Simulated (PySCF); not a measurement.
CH2F2, charge -1, doublet, at the geometry of the source list (a state made from the parent by changing its charge; the spin is typed, not shown lowest) (in this run its highest filled SCF level lies above zero, so its values depend strongly on the basis, on diffuse functions most of all); TPSS/def2-SV(P) in PySCF.

Here is a job for PySCF.
```python
from pyscf import gto, scf, dft

mol = gto.M(
    atom='''
F    -1.066300   -0.744400   -0.067500
C    -0.002300    0.074600    0.008200
F     1.109400   -0.676100   -0.088800
H    -0.008300    0.572800    0.987100
H    -0.032500    0.773100   -0.839000
''',
    basis='def2-sv(p)',
    charge=-1,
    spin=1,
    verbose=4,
)

mf = dft.UKS(mol)
mf.xc = 'tpss'
mf.kernel()
```

It wrote (shortened):

```
PySCF version 2.14.0

[INPUT] verbose = 4
[INPUT] num. atoms = 5
[INPUT] num. electrons = 27
[INPUT] charge = -1
[INPUT] spin (= nelec alpha-beta = 2S) = 1
[INPUT] symmetry False subgroup None
[INPUT] Mole.unit = angstrom
[INPUT] Symbol           X                Y                Z      unit          X                Y                Z       unit  Magmom
[INPUT]  1 F     -1.066300000000  -0.744400000000  -0.067500000000 AA   -2.015014966624  -1.406712127126  -0.127556513408 Bohr   0.0
[INPUT]  2 C     -0.002300000000   0.074600000000   0.008200000000 AA   -0.004346370086   0.140973568893   0.015495754221 Bohr   0.0
[INPUT]  3 F      1.109400000000  -0.676100000000  -0.088800000000 AA    2.096462162592  -1.277643832818  -0.167807679861 Bohr   0.0
[INPUT]  4 H     -0.008300000000   0.572800000000   0.987100000000 AA   -0.015684726834   1.082435124151   1.865348657558 Bohr   0.0
[INPUT]  5 H     -0.032500000000   0.773100000000  -0.839000000000 AA   -0.061416099048   1.460947266901  -1.585480218510 Bohr   0.0

nuclear repulsion = 77.8198093888014
number of shells = 22
number of NR pGTOs = 80
number of NR cGTOs = 46
basis = def2-sv(p)
ecp = {}

******** <class 'pyscf.dft.uks.UKS'> ********
method = UKS
initial guess = minao
damping factor = 0
level_shift factor = 0
DIIS = <class 'pyscf.scf.diis.CDIIS'>
diis_start_cycle = 1
diis_space = 8
diis_damp = 0
SCF conv_tol = 1e-09
SCF conv_tol_grad = None
SCF max_cycles = 50
direct_scf = True
direct_scf_tol = 1e-13
number electrons alpha = 14  beta = 13
XC library pyscf.dft.libxc version 7.1.2
    S. Lehtola, C. Steigemann, M. J. T. Oliveira, and M. A. L. Marques,  SoftwareX 7, 1–5 (2018)
XC functionals = tpss
    J. Tao, J. P. Perdew, V. N. Staroverov, and G. E. Scuseria,  Phys. Rev. Lett. 91, 146401 (2003)
    J. P. Perdew, J. Tao, V. N. Staroverov, and G. E. Scuseria,  J. Chem. Phys. 120, 6898 (2004)
    J. Tao, J. P. Perdew, V. N. Staroverov, and G. E. Scuseria,  Phys. Rev. Lett. 91, 146401 (2003)
    J. P. Perdew, J. Tao, V. N. Staroverov, and G. E. Scuseria,  J. Chem. Phys. 120, 6898 (2004)
radial grids:
    Treutler-Ahlrichs [JCP 102, 346 (1995); DOI:10.1063/1.469408] (M4) radial grids

becke partition: Becke, JCP 88, 2547 (1988); DOI:10.1063/1.454033
pruning grids: <function nwchem_prune>
grids dens level: 3
symmetrized grids: False
atomic radii adjust function: <function treutler_atomic_radii_adjust>
small_rho_cutoff = 0
Set gradient conv threshold to 3.16228e-05
tot grids = 62264
init E= -239.016638886974

cycle= 1 E= -238.588006110548  delta_E= 0.429  |g|= 0.451  |ddm|= 7.44
cycle= 2 E= -238.524532387055  delta_E= 0.0635  |g|= 0.662  |ddm|= 3.94
cycle= 3 E= -238.657728647058  delta_E= -0.133  |g|= 0.06  |ddm|= 0.557
cycle= 4 E= -238.659229677013  delta_E= -0.0015  |g|= 0.0214  |ddm|= 0.317
cycle= 5 E= -238.659456717688  delta_E= -0.000227  |g|= 0.0042  |ddm|=  0.2
cycle= 6 E= -238.659465182766  delta_E= -8.47e-06  |g|= 0.000317  |ddm|= 0.0116
cycle= 7 E= -238.659465258894  delta_E= -7.61e-08  |g|= 8.09e-05  |ddm|= 0.00671
cycle= 8 E= -238.659465262562  delta_E= -3.67e-09  |g|= 2.89e-05  |ddm|= 0.00122
cycle= 9 E= -238.659465262697  delta_E= -1.36e-10  |g|= 2.56e-05  |ddm|= 0.000139
Extra cycle  E= -238.65946526227  delta_E= 4.28e-10  |g|= 4.49e-05  |ddm|= 0.000157
converged SCF energy = -238.65946526227  <S^2> = 0.75253729  2S+1 = 2.0025357
```
